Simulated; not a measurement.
**Data sheet: ZnTe (DFT)**

ZnTe:
```
ZnTe
1.0
    2.11964     1.22378     3.46060
   -2.11964     1.22378     3.46060
    0.00000    -2.44755     3.46060
Zn Te
1 1
Cartesian
  0.00000   0.00000   0.27689
  0.00000   0.00000   8.06309
```

Space group F-43m (No. 216), zinc blende; conventional cell a = b = c = 5.9948 Å, α = β = γ = 90.00°.

Method: DFT-LDA with PAW potentials. Structure relaxed to zero pressure with the same functional. Other levels are named where they apply.

**Cell and energy**

```json
{
 "volume_per_atom": "26.93 Å³",
 "density": "5.95 g/cm³",
 "Formation energy from the elements (no fitted shifts)": "-0.39 eV/atom"
}
```

**Electronic structure**

```json
{
  "band_gap": "1.27 eV (direct)",
  "valence_band_maximum": "at Γ",
  "conduction_band_minimum": "at Γ",
  "electron_effective_mass": "0.083 mₑ (isotropic)"
}
```

**Mechanics**

```json
{
 "Bulk modulus (Birch–Murnaghan fit)": "55.4 GPa",
 "Pressure derivative B′": "4.7",
 "mechanical_stability": "stable (all eigenvalues of C positive)",
 "hill_bulk_and_shear_moduli": "55.5 and 26.2 GPa",
 "Young's modulus": "68.0 GPa",
 "Poisson's ratio": "0.30",
 "debye_temperature_from_the_elastic_constants": "233 K",
 "Piezoelectric stress constants (proper, relaxed ions, C/m²)": "e15 = e24 = -0.04, e16 = e21 = -0.05, e22 = 0.05"
}
```

**Phonons**

```json
{
  "Highest zone-centre frequency (without LO–TO term)": "189 cm⁻¹",
  "zone_centre_stability": "no imaginary mode at Γ"
}
```

Measured values beside these (the calculation is for a static lattice, so differences also hold thermal and zero-point effects unless the basis says static lattice):

| quantity | measured | LDA | basis and source |
|---|---|---|---|
| gap (eV) | 2.43 | 1.27 (no spin–orbit coupling) | direct; static lattice; as given in Anna Miglio, Véronique Brousseau-Couture, Emile Godbout et al., npj Computational Materials (2020), arXiv:2011.12765 |
| a (Å) | 6.104 | 5.995 | room temperature; as given in Martin Albrecht, Beate Paulus, Hermann Stoll, Physical review. B, Condensed matter (1997), arXiv:cond-mat/9706128 |
| B₀ (GPa) | 51.0 | 55.4 | room temperature; as given in Determination of phase transition pressures of ZnTe under quasihydrostatic conditions, doi 10.1007/BF00998350 (1994) |
| K_Hill (GPa) | 51.0 | 55.5 | temperature not stated; as given in Cormac Toher, Corey Oses, Jose J. Plata et al., Physical Review Materials (2017), arXiv:1611.05714 |
| G_Hill (GPa) | 23.4 | 26.2 | temperature not stated; as given in Cormac Toher, Corey Oses, Jose J. Plata et al., Physical Review Materials (2017), arXiv:1611.05714 |
| ΔH_f (eV/atom) | -0.61 | -0.39 | room temperature; 298 K; as given in Yubo Zhang, Daniil A. Kitchaev, Julia Yang et al., npj Computational Materials (2018), doi:10.1038/s41524-018-0065-z |

Symmetry was held in the LDA relaxation. Point labels and valley counts follow the cell and symmetry of the run, lower than the named group. Signs of piezoelectric constants follow the polarity of the cell as given. The references are the lowest solids computed at this level, not always the standard phases. Scalar-relativistic: spin–orbit coupling is off unless named, which matters more the heavier the elements.

Potentials: the later of the program's two PAW sets.
